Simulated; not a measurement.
Property card for InSb

InSb (zinc blende, F-43m), a = 6.635 Å, b = 6.635 Å, c = 6.635 Å, α = 90.00°, β = 90.00°, γ = 90.00°; the cell used has 2 atoms.

Space group F-43m (No. 216), zinc blende; conventional cell a = b = c = 6.6350 Å, α = β = γ = 90.00°.

Method: PBE in a plane-wave PAW code. Geometry: relaxed at this level of theory. Other levels are named where they apply.

Cell and energy:

```json
{
 "volume_per_atom": "36.51 Å³",
 "density": "5.38 g/cm³",
 "Formation energy from the elements (no fitted shifts)": "-0.13 eV/atom"
}
```

Electronic structure:

```json
{
 "electronic_character": "no gap, with almost no states at the Fermi level (zero-gap or semimetallic)",
 "Density of states at the Fermi level": "0.00 states/eV per atom (mean over ±0.08 eV)",
 "HSE06 gap on the PBE cell": "0.04 eV (a hybrid on a coarse mesh can open a false gap in a semimetal)",
 "Gap with spin–orbit coupling": "none (metallic)"
}
```

Mechanics:

```json
{
  "Bulk modulus (Birch–Murnaghan fit)": "36.7 GPa",
  "Pressure derivative B′": "4.9",
  "Elastic constants (relaxed ions, GPa)": "C11 = 54.2, C12 = 27.9, C44 = 25.3",
  "mechanical_stability": "stable (all eigenvalues of C positive)",
  "hill_bulk_and_shear_moduli": "36.7 and 19.4 GPa",
  "Young's modulus": "49.5 GPa",
  "Poisson's ratio": "0.27",
  "debye_temperature_from_the_elastic_constants": "190 K"
}
```

Phonons:

```json
{
 "highest_zone_centre_frequency": "164 cm⁻¹",
 "zone_centre_stability": "no imaginary mode at Γ",
 "dynamical_stability_on_the_path": "stable (no imaginary branch)",
 "zero_point_energy": "20.3 meV/atom",
 "Vibrational entropy at 300 K": "45.8 J/(K·mol of atoms)"
}
```

Charges:

```json
{
 "bader_charges": "Sb -0.46, In +0.46 e"
}
```

Measured values beside these (the calculation is for a static lattice, so differences also hold thermal and zero-point effects unless the basis says static lattice):

```tsv
quantity	measured	PBE	basis and source
gap (eV)	0.26	0.00 (0.00 with spin–orbit coupling)	E0, Γ; static lattice; as given in arXiv:2302.06325
a (Å)	6.468	6.635	static lattice; 0 K; static lattice: zero-point anharmonic expansion removed; as given in Daniel Mejia-Rodriguez, S. B. Trickey, Physical review. B. (2018), arXiv:1807.09216
B₀ (GPa)	46.1	36.7	static lattice; 0 K; 0 K value with the zero-point phonon effect removed; as given in Daniel Mejia-Rodriguez, S. B. Trickey, Physical review. B. (2018), arXiv:1807.09216
G_Hill (GPa)	22.1	19.4	temperature not stated; as given in Cormac Toher, Corey Oses, Jose J. Plata et al., Physical Review Materials (2017), arXiv:1611.05714
C11 (GPa)	69.2	54.2	0 K or low temperature; as given in J. Buckeridge, T. D. Veal, C. R. A. Catlow et al., Physical review. B. (2019), arXiv:1907.13063
C12 (GPa)	37.9	27.9	0 K or low temperature; as given in J. Buckeridge, T. D. Veal, C. R. A. Catlow et al., Physical review. B. (2019), arXiv:1907.13063
C44 (GPa)	31.3	25.3	0 K or low temperature; as given in J. Buckeridge, T. D. Veal, C. R. A. Catlow et al., Physical review. B. (2019), arXiv:1907.13063
ω_TO (cm⁻¹)	180	164	room temperature; as given in arXiv:1704.04770
ΔH_f (eV/atom)	-0.16	-0.13	room temperature; 298 K; as given in Yubo Zhang, Daniil A. Kitchaev, Julia Yang et al., npj Computational Materials (2018), doi:10.1038/s41524-018-0065-z
```

The cell was relaxed with PBE under the symmetry of its start. As this level gives no gap, shear constants depend on the k-mesh and smearing (Fermi–Dirac, 0.1 eV here). As this level gives no gap, phonon frequencies hold no LO–TO term and depend on the k-mesh and smearing (Fermi–Dirac, 0.1 eV here). The references are the lowest solids computed at this level, not always the standard phases. Scalar-relativistic: spin–orbit coupling is off unless named, which matters more the heavier the elements.

Potentials: the later of the program's two PAW sets.
